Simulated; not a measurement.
# TeOCl2 (TeCl₂O): single points with varied inputs

Aim: run TeOCl2 (TeCl₂O) under a spread of inputs, and see what each costs and gives.

Computed with an electronic-structure code, Gaussian basis. Level: the settings change from run to run.

1 further run of the same task is left out (set aside as unsound or not needed). Runs told in other sessions of the task aren't counted.

### 1 The molecule

The structure was relaxed beforehand with PBE-D4/def2-SVP. Te takes a core potential in def2 sets; no spin-orbit term is included.

4 atoms, charge 0, spin multiplicity 1.

Atoms are counted from 1 here; the program's logs count them from 0.

Bond lengths: Te1–O2 1.828 Å, Te1–Cl3 2.422 Å, Te1–Cl4 2.422 Å. Angles: O2–Te1–Cl3 105.2°, O2–Te1–Cl4 105.2°, Cl3–Te1–Cl4 97.3°.

### 2 BHLYP/def2-SVP

This run has charge -1, multiplicity 2, atoms shaken by 0.15 Å, a grid of angular degree 11, D3(BJ) dispersion, relativity set to scalar.

Contents of in.yaml:

```yaml
crystal:
  periodic: [false, false, false]
  atoms:
    - {symbol: Te, position_ang: [0.137398, 0.034274, 0.453386]}
    - {symbol: O, position_ang: [1.916581, -0.030738, 0.163105]}
    - {symbol: Cl, position_ang: [-0.546217, 1.755174, -0.356073]}
    - {symbol: Cl, position_ang: [-1.160341, -1.755791, -0.275327]}
basis:
  gaussian: {orbitals: def2-SVP, final_grid: {core_spheres: 5, valence_spheres: 4, degree: 11}}
total_charge: -1
magnetization: {spin_polarized: true, initial_magnetization: 1}
hamiltonian: {xc: {name: BHLYP}, dispersion: d3bj, pseudopotentials: {relativity: scalar}}
scf: {omitted_lower_state_checks: [starts]}
output: {forces: true}
```

Launch:

```bash
dft run in.yaml --threads 4 --pin off --events-out ev --progress --plain --max-ram 3916MiB
```

What it wrote:

```text
Functional definition: BHLYP
  name "BHLYP"
  cite "Becke, J. Chem. Phys. 98, 1372 (1993) doi:10.1063/1.464304"
  cite "Becke, Phys. Rev. A 38, 3098 (1988) doi:10.1103/PhysRevA.38.3098"
  cite "Lee, Yang & Parr, Phys. Rev. B 37, 785 (1988) doi:10.1103/PhysRevB.37.785"
  parameter a = 0.5
  exchange = (1 - a)*b88_x + a*exact_x
  correlation = lyp_c
these checks for a lower state are left out or cut short: starts
775 factors; integrals over basis functions are off by at most 3.4e-4 eV
mean field evaluation 1: about -34434.8068 eV, gradient 3.2e1 eV
mean field evaluation 2: about -34411.1286 eV, gradient 8.1e1 eV
mean field evaluation 4: about -34439.5947 eV, gradient 3.1e0 eV
mean field evaluation 8: about -34440.0058 eV, gradient 2.7e-1 eV
mean field evaluation 16: about -34440.0079 eV, gradient 5.5e-3 eV
mean field -34440.00789752 eV, -1265.6469459582 hartree, gradient 7.8e-5 eV, S^2 0.757601; 0 other end points of the search recorded, 0 dependent functions left out
the calculation of the forces begins
reference -34440.00797531 eV, -1265.6469488167 hartree; 34, 33 occupied and 42, 43 virtual orbitals, 775 factors
Total energy: -34440.25934378 eV, -1265.6561864377 hartree
Relativity: scalar
Atom 0 at     0.137398     0.034274     0.453386 Å, force     5.030680    -6.841068     6.540676 eV/Å
Atom 1 at     1.916581    -0.030738     0.163105 Å, force     2.485386     0.320690    -0.126100 eV/Å
Atom 2 at    -0.546217     1.755174    -0.356073 Å, force    -4.068954    11.232096    -4.910964 eV/Å
Atom 3 at    -1.160341    -1.755791    -0.275327 Å, force    -3.447111    -4.711717    -1.503613 eV/Å
Dipole moment:    -0.535420     0.483334     0.257948 e Å
Checks for a lower state left out: starts
```

It took 0.95 s on 4 threads of Arm Neoverse V1, shared host.

Largest force 12.916 eV/Å, ⟨S²⟩ 0.758.

### 3 CCSD/def2-mTZVP

Set apart from the defaults: finite nuclei.

Contents of in.yaml:

```yaml
crystal:
  periodic: [false, false, false]
  atoms:
    - {symbol: Te, position_ang: [0.156395, 0.001958, 0.730595]}
    - {symbol: O, position_ang: [1.840750, -0.030116, 0.020801]}
    - {symbol: Cl, position_ang: [-0.968704, 1.832134, -0.386957]}
    - {symbol: Cl, position_ang: [-1.028440, -1.803976, -0.364438]}
basis:
  gaussian: {orbitals: def2-mTZVP, nuclear_model: gaussian}
hamiltonian: {xc: {name: HF}}
correlation: {method: ccsd}
```

The command is unchanged.

What it wrote (excerpt; [...] marks lines left out):

```text
Functional definition: HF
  name "HF"
  cite "Fock, Z. Phys. 61, 126 (1930) doi:10.1007/BF01340294"
  parent pbe
[...]
996 factors; integrals over basis functions are off by at most 3.8e-4 eV
[...]
mean field -34309.59779284 eV, -1260.8544630061 hartree, gradient 1.6e-6 eV, S^2 0.000000; 0 other end points of the search recorded, 0 dependent functions left out
15 core orbitals not correlated: weight in the atoms' cores, before any rotation towards them, 1.000 or more for the frozen orbitals, at most 0.000 for the correlated occupied ones
reference -34309.59779284 eV, -1260.8544630061 hartree; 18, 18 occupied and 71, 71 virtual orbitals, 996 factors
second order -18.55609852 eV of doubles, -0.00000000 eV of singles
cycle   1  -17.98876989 eV  change    5.7e-1 eV  update   1.9e-1
[...]
cycle  12  -18.84455421 eV  change   -2.9e-5 eV  update   3.3e-5
WARN: the results are in doubt because among natural orbitals full CI differs from the method by -0.140 eV
Total energy: -34328.44234704 eV, -1261.5469876000 hartree
In doubt: among natural orbitals full CI differs from the method by -0.140 eV
```

Run time: 3.6 s. Hardware: 4 threads of Arm Neoverse V1, shared host.

T1 0.024. The log holds a warning on this run.

### 4 SPW92/def2-SVPD

This run has charge +1, multiplicity 2, atoms shaken by 0.15 Å.

Contents of in.yaml:

```yaml
crystal:
  periodic: [false, false, false]
  atoms:
    - {symbol: Te, position_ang: [0.330704, 0.402666, 0.710813]}
    - {symbol: O, position_ang: [1.776759, -0.133204, -0.173976]}
    - {symbol: Cl, position_ang: [-1.081276, 2.102657, -0.382059]}
    - {symbol: Cl, position_ang: [-1.088127, -1.954726, -0.280939]}
basis:
  gaussian: {orbitals: def2-SVPD}
total_charge: 1
magnetization: {spin_polarized: true, initial_magnetization: 1}
hamiltonian: {xc: {name: SPW92}}
scf: {omitted_lower_state_checks: [starts]}
output: {forces: true}
```

Launched as before.

What it wrote (excerpt; [...] marks lines left out):

```text
Functional definition: SPW92
  name "SPW92"
  cite "Dirac, Proc. Camb. Phil. Soc. 26, 376 (1930) doi:10.1017/S0305004100016108"
  cite "Slater, Phys. Rev. 81, 385 (1951) doi:10.1103/PhysRev.81.385"
  cite "Perdew & Wang, Phys. Rev. B 45, 13244 (1992) doi:10.1103/PhysRevB.45.13244"
[...]
1117 factors; their error is unknown
[...]
mean field -34259.20092595 eV, -1259.0024123082 hartree, gradient 2.2e-6 eV, S^2 0.752810; 0 other end points of the search recorded, 0 dependent functions left out
[...]
reference -34259.20098565 eV, -1259.0024145022 hartree; 33, 32 occupied and 79, 80 virtual orbitals, 1117 factors
Total energy: -34259.20098565 eV, -1259.0024145022 hartree
Atom 0 at     0.330704     0.402666     0.710813 Å, force    -2.307804     0.124291     0.267995 eV/Å
Atom 1 at     1.776759    -0.133204    -0.173976 Å, force     1.034144    -0.151493    -0.922397 eV/Å
Atom 2 at    -1.081276     2.102657    -0.382059 Å, force     0.811619    -0.871492     0.306499 eV/Å
Atom 3 at    -1.088127    -1.954726    -0.280939 Å, force     0.462041     0.898694     0.347903 eV/Å
Dipole moment:    -0.273037     0.012477     0.401402 e Å
Checks for a lower state left out: starts
```

Run time: 2.6 s. Hardware: 4 threads of Arm Neoverse V1, shared host.

Largest force 2.327 eV/Å, ⟨S²⟩ 0.753.

### 5 wB97X/def2-SVPD

This run has charge -1, multiplicity 2, density fitting with def2-universal-jkfit, a grid of angular degree 11, finite nuclei.

Contents of in.yaml:

```yaml
crystal:
  periodic: [false, false, false]
  atoms:
    - {symbol: Te, position_ang: [0.156395, 0.001958, 0.730595]}
    - {symbol: O, position_ang: [1.840750, -0.030116, 0.020801]}
    - {symbol: Cl, position_ang: [-0.968704, 1.832134, -0.386957]}
    - {symbol: Cl, position_ang: [-1.028440, -1.803976, -0.364438]}
basis:
  gaussian: {orbitals: def2-SVPD, fitting: {mean_field: def2-universal-jkfit}, final_grid: {core_spheres: 5, valence_spheres: 4, degree: 11}, nuclear_model: gaussian}
total_charge: -1
magnetization: {spin_polarized: true, initial_magnetization: 1}
hamiltonian: {xc: {name: wB97X}}
scf: {omitted_lower_state_checks: [starts]}
output: {forces: true}
```

The command is unchanged.

What it wrote (excerpt; [...] marks lines left out):

```text
Functional definition: wB97X
  name "wB97X"
  cite "Chai & Head-Gordon, J. Chem. Phys. 128, 084106 (2008) doi:10.1063/1.2834918"
  cite "Becke, J. Chem. Phys. 107, 8554 (1997) doi:10.1063/1.475007"
[...]
  # The coefficients of nought are those of the uniform gas.
[...]
      + exact_x_lr(omega)
[...]
      + integral(e_c_pw_opposite_spin*poly(b97_u_opposite, 1, cos1, cos2, cos3, cos4))
[...]
551 factors; integrals over basis functions are off by at most 2.0e-1 eV
551 factors; integrals over basis functions are off by at most 3.8e-4 eV
[...]
mean field -34378.27367895 eV, -1263.3782552705 hartree, gradient 3.0e-7 eV, S^2 0.755634; 0 other end points of the search recorded, 0 dependent functions left out
[...]
reference -34378.27364587 eV, -1263.3782540549 hartree; 34, 33 occupied and 78, 79 virtual orbitals, 551 factors
Total energy: -34378.27364587 eV, -1263.3782540549 hartree
Atom 0 at     0.156395     0.001958     0.730595 Å, force     1.223477    -0.009439     1.695383 eV/Å
Atom 1 at     1.840750    -0.030116     0.020801 Å, force     0.546948    -0.009831    -0.136556 eV/Å
Atom 2 at    -0.968704     1.832134    -0.386957 Å, force    -0.848683     2.230080    -0.793117 eV/Å
Atom 3 at    -1.028440    -1.803976    -0.364438 Å, force    -0.921742    -2.210809    -0.765709 eV/Å
Dipole moment:    -0.237305     0.008046     0.666957 e Å
Checks for a lower state left out: starts
```

Run time: 3.3 s. Hardware: 4 threads of Arm Neoverse V1, shared host.

Largest force 2.515 eV/Å, ⟨S²⟩ 0.756.

### 6 All runs side by side

| level | charge | multiplicity | geometry | functions | energy (eV) | time |
| --- | --- | --- | --- | --- | --- | --- |
| BHLYP/def2-SVP | -1 | 2 | shaken | 76 | -34440.259 | 0.95 s |
| CCSD/def2-mTZVP | 0 | 1 | relaxed | 104 | -34328.442 | 3.6 s |
| SPW92/def2-SVPD | 1 | 2 | shaken | 112 | -34259.201 | 2.6 s |
| wB97X/def2-SVPD | -1 | 2 | relaxed | 112 | -34378.274 | 3.3 s |

### 7 Summary of results

```
quantity                   value
    runs                       4
quickest  BHLYP/def2-SVP, 0.95 s
 slowest  CCSD/def2-mTZVP, 3.6 s
```

The runs differ in state or geometry as well as level, so their energies can't be set against each other. Run time spans a factor of 4, from BHLYP/def2-SVP to CCSD/def2-mTZVP. The jobs differ in tasks and options as well as level.
